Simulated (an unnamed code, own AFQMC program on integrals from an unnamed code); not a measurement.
# BPN (quartet): AFQMC on the coupled-cluster ladder, cc-pVDZ

How near does AFQMC come to the top of the ladder for BPN (quartet)?

Method: cc-pVDZ, frozen cores; program: unnamed code, Gaussian basis, and an in-house AFQMC program on its integrals; all values are calculated.

Plan: PBE (unrestricted); r2SCAN (unrestricted); PBE0 (unrestricted); B3LYP (unrestricted); wB97M-V (unrestricted); B2PLYP (unrestricted); CCSD(T) on UHF; CCSDT(Q) on UHF; Phaseless AFQMC, CISD trial on UHF; Phaseless AFQMC, single-determinant trial on UHF; Free-projection AFQMC, CISD trial on UHF.

## 1. The geometry

The geometry is a PBE0/def2-TZVP stationary point (not a proven minimum).

3 atoms, charge 0, spin multiplicity 4.

Atoms are counted from 1 here; the program's logs count them from 0.

Bond lengths: N1–B2 1.334 Å, B2–P3 1.842 Å. Angles: N1–B2–P3 180.0°.

## 2. PBE (unrestricted)

File in.yaml:

```yaml
crystal:
  periodic: [false, false, false]
  atoms:
    - {symbol: N, position_ang: [0.000000, 0.000000, 1.503167]}
    - {symbol: B, position_ang: [0.000000, 0.000000, 0.169267]}
    - {symbol: P, position_ang: [0.000000, 0.000000, -1.672433]}
basis:
  gaussian: {orbitals: cc-pVDZ}
magnetization: {spin_polarized: true, initial_magnetization: 3}
hamiltonian: {xc: {name: PBE}}
output: {orbitals: {seedname: orbitals}}
```

Launch:

```sh
> dft run in.yaml --threads 1 --pin off --events-out ev --progress --plain --max-ram 1382MiB
```

The program printed:

```text
Functional definition: PBE
  name "PBE"
  cite "Perdew, Burke & Ernzerhof, Phys. Rev. Lett. 77, 3865 (1996) doi:10.1103/PhysRevLett.77.3865"
  parent pbe
  parameter kappa = 0.804
  parameter beta = 0.06672455060314922
  exchange = pbe_x(kappa = kappa, mu = beta*pi^2/3)
  correlation = pbe_c(beta = beta)
461 factors; integrals over basis functions are off by at most 1.1e-3 eV
mean field evaluation 1: about -11423.4757 eV, gradient 5.6e1 eV
mean field evaluation 2: about -11214.1080 eV, gradient 1.4e2 eV
mean field evaluation 4: about -11442.3999 eV, gradient 1.3e1 eV
mean field evaluation 8: about -11443.6486 eV, gradient 3.5e-1 eV
mean field evaluation 16: about -11443.6492 eV, gradient 6.5e-5 eV
mean field evaluation 32: about -11443.1566 eV, gradient 5.3e-5 eV
mean field evaluation 64: about -11443.6147 eV, gradient 1.9e0 eV
mean field -11443.64917577 eV, -420.5463504257 hartree, gradient 7.8e-6 eV, S^2 3.765214; 8 other end points of the search recorded, 0 dependent functions left out
reference -11443.64920347 eV, -420.5463514435 hartree; 15, 12 occupied and 31, 34 virtual orbitals, 461 factors
Total energy: -11443.64920347 eV, -420.5463514435 hartree
```

It took 4 s on 1 thread of Arm Neoverse V1, shared host.

From the report: ⟨S²⟩ of the determinant 3.765 (pure quartet: 3.75).

## 3. r2SCAN (unrestricted)

Changes to in.yaml since step 2:

```diff
@@ -9,3 +9,2 @@
 magnetization: {spin_polarized: true, initial_magnetization: 3}
-hamiltonian: {xc: {name: PBE}}
-output: {orbitals: {seedname: orbitals}}
+hamiltonian: {xc: {name: r2SCAN}}
```

The command is unchanged.

The program printed, shortened:

```text
Functional definition: r2SCAN
  name "r2SCAN"
  cite "Furness, Kaplan, Ning, Perdew & Sun, J. Phys. Chem. Lett. 11, 8208 (2020) doi:10.1021/acs.jpclett.0c02405"
  cite "Furness, Kaplan, Ning, Perdew & Sun, J. Phys. Chem. Lett. 11, 9248 (2020) doi:10.1021/acs.jpclett.0c03077"
  parent r2scan
[...]
461 factors; integrals over basis functions are off by at most 1.1e-3 eV
[...]
mean field -11448.88242973 eV, -420.7386689613 hartree, gradient 1.7e-5 eV, S^2 3.786472; 7 other end points of the search recorded, 0 dependent functions left out
reference -11448.88243761 eV, -420.7386692511 hartree; 15, 12 occupied and 31, 34 virtual orbitals, 461 factors
Total energy: -11448.88243761 eV, -420.7386692511 hartree
```

It took 10 s on 1 thread of Arm Neoverse V1, shared host.

From the report: ⟨S²⟩ of the determinant 3.786 (pure quartet: 3.75).

## 4. PBE0 (unrestricted)

Changes to in.yaml since step 3:

```diff
@@ -9,2 +9,3 @@
 magnetization: {spin_polarized: true, initial_magnetization: 3}
-hamiltonian: {xc: {name: r2SCAN}}
+hamiltonian: {xc: {name: PBE0}}
+output: {orbitals: {seedname: orbitals}}
```

Launched as before.

The program printed, shortened:

```text
Functional definition: PBE0
  name "PBE0"
  cite "Adamo & Barone, J. Chem. Phys. 110, 6158 (1999) doi:10.1063/1.478522"
  cite "Perdew, Burke & Ernzerhof, Phys. Rev. Lett. 77, 3865 (1996) doi:10.1103/PhysRevLett.77.3865"
  parent pbe
[...]
461 factors; integrals over basis functions are off by at most 1.1e-3 eV
[...]
mean field -11444.58093988 eV, -420.5805921252 hartree, gradient 1.3e-5 eV, S^2 3.785710; 4 other end points of the search recorded, 0 dependent functions left out
reference -11444.58096066 eV, -420.5805928887 hartree; 15, 12 occupied and 31, 34 virtual orbitals, 461 factors
Total energy: -11444.58096066 eV, -420.5805928887 hartree
```

It took 4.2 s on 1 thread of Arm Neoverse V1, shared host.

From the report: ⟨S²⟩ of the determinant 3.786 (pure quartet: 3.75).

## 5. B3LYP (unrestricted)

Changes to in.yaml since step 4:

```diff
@@ -9,3 +9,2 @@
 magnetization: {spin_polarized: true, initial_magnetization: 3}
-hamiltonian: {xc: {name: PBE0}}
-output: {orbitals: {seedname: orbitals}}
+hamiltonian: {xc: {name: B3LYP}}
```

Launched as before.

The program printed, shortened:

```text
Functional definition: B3LYP
  name "B3LYP"
  cite "Stephens, Devlin, Chabalowski & Frisch, J. Phys. Chem. 98, 11623 (1994) doi:10.1021/j100096a001"
  cite "Becke, Phys. Rev. A 38, 3098 (1988) doi:10.1103/PhysRevA.38.3098"
  cite "Lee, Yang & Parr, Phys. Rev. B 37, 785 (1988) doi:10.1103/PhysRevB.37.785"
  cite "Vosko, Wilk & Nusair, Can. J. Phys. 58, 1200 (1980) doi:10.1139/p80-159"
[...]
461 factors; integrals over basis functions are off by at most 1.1e-3 eV
[...]
mean field -11451.30941497 eV, -420.8278590240 hartree, gradient 2.8e-5 eV, S^2 3.778250; 5 other end points of the search recorded, 0 dependent functions left out
reference -11451.30960930 eV, -420.8278661654 hartree; 15, 12 occupied and 31, 34 virtual orbitals, 461 factors
Total energy: -11451.30960930 eV, -420.8278661654 hartree
```

Run time: 4.6 s. Hardware: 1 thread of Arm Neoverse V1, shared host.

From the report: ⟨S²⟩ of the determinant 3.778 (pure quartet: 3.75).

## 6. wB97M-V (unrestricted)

Changes to in.yaml since step 5:

```diff
@@ -9,2 +9,3 @@
 magnetization: {spin_polarized: true, initial_magnetization: 3}
-hamiltonian: {xc: {name: B3LYP}}
+hamiltonian: {xc: {name: wB97M-V}}
+output: {orbitals: {seedname: orbitals}}
```

Same command.

The program printed, shortened:

```text
Functional definition: wB97M-V
  name "wB97M-V"
  cite "Mardirossian & Head-Gordon, J. Chem. Phys. 144, 214110 (2016) doi:10.1063/1.4952647"
  cite "Becke, J. Chem. Phys. 107, 8554 (1997) doi:10.1063/1.475007"
  cite "Vydrov & Van Voorhis, J. Chem. Phys. 133, 244103 (2010) doi:10.1063/1.3521275"
  # Of w^i u^j: cxij and so on, Table III.
[...]
  gx(w, u) = 1 - cx + cx01*u + cx10*w
  gss(w, u) = css00 + css04*u^4 + css10*w + css20*w^2 + css43*w^4*u^3
  gos(w, u) = cos00 + cos10*w + (cos20 + cos21*u)*w^2 + (cos60 + cos61*u)*w^6
[...]
      + integral(e_c_pw_mod_opposite_spin*gos(b97_w_opposite, b97_u_opposite)) + vv10(b, c)
461 factors; integrals over basis functions are off by at most 1.1e-3 eV
128 factors; integrals over basis functions are off by at most 1.3e-5 eV
[...]
mean field -11449.51820408 eV, -420.7620332378 hartree, gradient 1.7e-5 eV, S^2 3.777442; 4 other end points of the search recorded, 0 dependent functions left out
reference -11449.51823264 eV, -420.7620342872 hartree; 15, 12 occupied and 31, 34 virtual orbitals, 461 factors
Total energy: -11449.51823264 eV, -420.7620342872 hartree
```

Run time: 14 s. Hardware: 1 thread of Arm Neoverse V1, shared host.

From the report: ⟨S²⟩ of the determinant 3.777 (pure quartet: 3.75).

## 7. B2PLYP (unrestricted)

Changes to in.yaml since step 6:

```diff
@@ -9,3 +9,3 @@
 magnetization: {spin_polarized: true, initial_magnetization: 3}
-hamiltonian: {xc: {name: wB97M-V}}
-output: {orbitals: {seedname: orbitals}}
+hamiltonian: {xc: {name: B2PLYP}}
+correlation: {electrons: outside_noble_gas}
```

Same command.

The program printed, shortened:

```text
Functional definition: B2PLYP
  name "B2PLYP"
  cite "Grimme, J. Chem. Phys. 124, 034108 (2006) doi:10.1063/1.2148954"
  cite "Becke, Phys. Rev. A 38, 3098 (1988) doi:10.1103/PhysRevA.38.3098"
  cite "Lee, Yang & Parr, Phys. Rev. B 37, 785 (1988) doi:10.1103/PhysRevB.37.785"
[...]
461 factors; integrals over basis functions are off by at most 1.1e-3 eV
[...]
mean field -11442.61179467 eV, -420.5082273735 hartree, gradient 1.1e-6 eV, S^2 3.826679; 6 other end points of the search recorded, 0 dependent functions left out
7 core orbitals not correlated: weight in the atoms' cores, before any rotation towards them, 1.000 or more for the frozen orbitals, at most 0.000 for the correlated occupied ones
reference -11442.61191825 eV, -420.5082319149 hartree; 8, 5 occupied and 31, 34 virtual orbitals, 461 factors
second order -9.08432033 eV of doubles, -0.00000000 eV of singles
Total energy: -11445.06468474 eV, -420.5983694208 hartree
```

Run time: 6.5 s. Hardware: 1 thread of Arm Neoverse V1, shared host.

From the report: ⟨S²⟩ of the determinant 3.827 (pure quartet: 3.75).

## 8. CCSD(T) on UHF

Changes to in.yaml since step 7:

```diff
@@ -9,3 +9,2 @@
 magnetization: {spin_polarized: true, initial_magnetization: 3}
-hamiltonian: {xc: {name: B2PLYP}}
-correlation: {electrons: outside_noble_gas}
+correlation: {method: ccsd_t, electrons: outside_noble_gas, hamiltonian_folder: ham}
```

Same command.

The program printed, shortened:

```text
Functional definition: HF
  name "HF"
  cite "Fock, Z. Phys. 61, 126 (1930) doi:10.1007/BF01340294"
  parent pbe
[...]
461 factors; integrals over basis functions are off by at most 1.1e-3 eV
[...]
mean field -11423.20299025 eV, -419.7949669667 hartree, gradient 2.5e-6 eV, S^2 3.974813; 14 other end points of the search recorded, 0 dependent functions left out
determinant -11423.20299025 eV, -419.7949669667 hartree, with singles and doubles -11431.26385811 eV, -420.0911983965 hartree
determinant -11422.05740666 eV, -419.7528675460 hartree, with singles and doubles -11430.47270380 eV, -420.0621240121 hartree
determinant -11420.79436889 eV, -419.7064517644 hartree, with singles and doubles -11429.62050234 eV, -420.0308061861 hartree
determinant -11419.62337782 eV, -419.6634186363 hartree, with singles and doubles -11427.60874432 eV, -419.9568754422 hartree
7 core orbitals not correlated: weight in the atoms' cores, before any rotation towards them, 1.000 or more for the frozen orbitals, at most 0.000 for the correlated occupied ones
reference -11423.20299025 eV, -419.7949669667 hartree; 8, 5 occupied and 31, 34 virtual orbitals, 461 factors
second order -6.77567849 eV of doubles, -0.00000000 eV of singles
cycle   1  -8.06301117 eV  change   -2.1e-3 eV  update   3.6e-3
[...]
cycle   9  -8.06986205 eV  change    8.7e-6 eV  update   5.0e-6
perturbative correction -0.29419274 eV, -0.0108113837 hartree
Total energy: -11431.56704504 eV, -420.1023403108 hartree
```

Run time: 7.5 s. Hardware: 1 thread of Arm Neoverse V1, shared host.

From the report: ⟨S²⟩ of the determinant 3.975 (pure quartet: 3.75); correlation -8.3641 eV; T1 0.043; largest double amplitude 0.09.

This run also writes the integrals to the folder ham.

(Continued in part 2 of 2.)
